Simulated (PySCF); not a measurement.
# Methylketene (C3H4O): geometry, NMR shifts, spin-spin couplings, electronic excitations and core binding energies

Aim: predict the NMR shifts, spin-spin couplings, electronic excitations and core binding energies of Methylketene (C3H4O) (`CC=C=O`).

The runs use PySCF 2.14.0, with density-fitted response routines of our own; the level of theory stands in each step. All values are computed, except where a source is named. Atoms are numbered from 0 throughout.

**1. The molecule as given**

8 atoms, charge 0, multiplicity 1; geometry from: MMFF94s.

Bonds of the start (Å): C0–C1 1.49, C1–C2 1.30, C2–O3 1.17, C0–H4 1.09, C0–H5 1.09, C0–H6 1.09, C1–H7 1.08.

**2. Optimising the geometry at PBE0-D3(BJ)/def2-SVP**

What the job is given:

```
{"job": {"xc": "PBE0", "basis": "def2-SVP", "d3": "d3bj", "grid": 1, "kind": "geom"}, "charge": 0, "multiplicity": 1}
C     -0.901891    -0.335501    -0.105833
C      0.288887     0.489252     0.241517
C      1.516962     0.170134    -0.036340
O      2.628145    -0.116957    -0.286850
H     -0.623938    -1.255678    -0.629817
H     -1.577437     0.235328    -0.750182
H     -1.445481    -0.609517     0.803463
H      0.114754     1.422940     0.764042
```

**Question.** This job is followed by: GIAO PBE0/pcSseg-1 NMR shielding, non-relativistic, gas phase; B3LYP/pcJ-1 indirect spin-spin coupling, non-relativistic, gas phase; TDDFT wB97X-D/def2-SVPD, vertical, gas phase, core orbitals frozen in the response; GIAO HF/pcSseg-2 NMR shielding, non-relativistic, gas phase; delta-SCF UKS SCAN, pcX-2 on the ionised atom, pcseg-1 elsewhere, spin-free X2C. What will the session give for the following? point group; rotational constants (main isotopes); ¹³C shifts against TMS (PBE0/pcSseg-1); ¹H shifts against TMS (PBE0/pcSseg-1, means over atoms taken as alike); ¹⁷O shifts against H2O (PBE0/pcSseg-1); largest coupling of the table (B3LYP/pcJ-1); lowest singlet (wB97X-D/def2-SVPD); brightest single state of those computed; lowest triplet; vertical ionisation energy (ΔSCF); C1s binding energies, SCAN/pcX-2 (standing for 2 of 3 atoms); O1s binding energies, SCAN/pcX-2; range of the shift of O3.

As calculated:

| quantity | value |
| --- | --- |
| point group | C1 |
| rotational constants (main isotopes) | 40.03, 4.45, 4.10 GHz |
| ¹³C shifts against TMS (PBE0/pcSseg-1) | 204.9, 11.4, 6.2 ppm |
| ¹H shifts against TMS (PBE0/pcSseg-1, means over atoms taken as alike) | 2.61, 1.66 ppm |
| ¹⁷O shifts against H2O (PBE0/pcSseg-1) | 388.9 ppm |
| largest coupling of the table (B3LYP/pcJ-1) | ¹J(C,H) C1–H7, 178.7 Hz |
| lowest singlet (wB97X-D/def2-SVPD) | 3.59 eV (346 nm), f = 0.000 |
| brightest single state of those computed | state 4, 7.62 eV, f = 0.130 |
| lowest triplet | 3.27 eV |
| vertical ionisation energy (ΔSCF) | 9.07 eV |
| C1s binding energies, SCAN/pcX-2 (standing for 2 of 3 atoms) | C0 291.44, C1 290.93 eV |
| O1s binding energies, SCAN/pcX-2 | O3 539.64 eV |
| range of the shift of O3 | 370.5 to 388.9 ppm |

What this shows: Relaxing lowered the energy by 0.031 eV in 5 steps; the close pair that moved most is C1–C2, from 1.299 to 1.317 Å. No frequency check was run at this level, so the end point may be a saddle. At PBE0/pcSseg-1: The widest tensor belongs to O3: span 370 ppm, with a paramagnetic part of -456 ppm. Of the pairs tabulated at B3LYP/pcJ-1, C1–H7 couples most strongly (178.7 Hz; Fermi contact 176.1 Hz). The first singlet state (HOMO→LUMO 0.97) lies at 3.59 eV and is dark; of the 10 states computed, the strongest absorption comes from state 4 at 7.62 eV. The lowest triplet lies 0.32 eV below the lowest singlet (triplets in Tamm-Dancoff, singlets in full TDDFT). At wB97X-D/def2-SVPD, the highest states lie near or above the ionisation energy, where they hang on the basis. ΔSCF puts the ionisation energy at 9.07 eV, 0.57 eV above −ε(HOMO). The dipole moment, 1.96 D, compares with 1.79 D measured. C0 (allylic methyl carbon) binds its C1s electron 0.50 eV more tightly than C1 (terminal carbon of a ketene). Only 2 of the 3 C atoms are covered by sound results. In ppm, O3 moves most: its shift spreads over 18.3 ppm, from 370.5 (HF/pcSseg-2) to 388.9 (PBE0/pcSseg-1). Part of that comes from the computed reference.

**Sources of the measured values.**

From NIST CCCBDB Release 22 (SRD 101), experimental dipoles, for the gas: dipole moment 1.79 D.

Run times: 6 timed runs behind this (inputs of 8 atoms) took 7.1 to 18 s of wall time each (median 16 s), on one thread (processor not recorded). For example: PBE0/pcSseg-1 NMR shielding, 7.1 s; HF/pcSseg-2 NMR shielding, 7.9 s; PBE0-D3(BJ)/def2-SVP geometry optimisation, 15 s; B3LYP/pcJ-1 indirect spin-spin coupling, 16 s; TDDFT wB97X-D/def2-SVPD, 17 s. The times give a sense of scale, and aren't a controlled comparison.
